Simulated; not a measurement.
We consider chalcopyrite ZnSnAs2, described by r²SCAN+rVV10 (plane waves, PAW).

Run with plane-wave cutoff 560 eV, 8×8×8 k mesh, Fermi–Dirac smearing 0.01 eV, scalar-relativistic PAW data made under PBE.

Cell (relaxed at this level):

```yaml
crystal:
  lattice:
    - [-2.91901, 2.91901, 5.85996]
    - [2.91901, -2.91901, 5.85996]
    - [2.91901, 2.91901, -5.85996]
  atoms:
    - { symbol: Zn, position: [0.00000, 0.00000, 0.00000] }
    - { symbol: Zn, position: [0.75000, 0.25000, 0.50000] }
    - { symbol: Sn, position: [0.50000, 0.50000, 0.00000] }
    - { symbol: Sn, position: [0.25000, 0.75000, 0.50000] }
    - { symbol: As, position: [0.87500, 0.89895, 0.52395] }
    - { symbol: As, position: [0.10105, 0.62500, 0.97605] }
    - { symbol: As, position: [0.37500, 0.35105, 0.47605] }
    - { symbol: As, position: [0.64895, 0.12500, 0.02395] }
```

Estimate the bulk modulus, band gap and pressure derivative B′ of the bulk modulus that the calculation returns.


- bulk modulus: 64.9 GPa
- band gap: 0.37 eV
- pressure derivative B′ of the bulk modulus: 4.6

Measured, for comparison: band gap 0.75 eV (temperature not stated, not corrected to a static lattice, direct or pseudo-direct at Γ, our sources range from 0.65 to 0.75; as tabulated in Ghosh et al. (2024), arXiv:2401.16805).

Note: the bulk modulus comes from volumes at which shape and atoms were relaxed.

Spin–orbit coupling is not included.

The computed numbers hold no vibrational or temperature effects.

It cost very roughly 40 core-minutes of CPU time.

The program is a quantum-chemistry and plane-wave code.
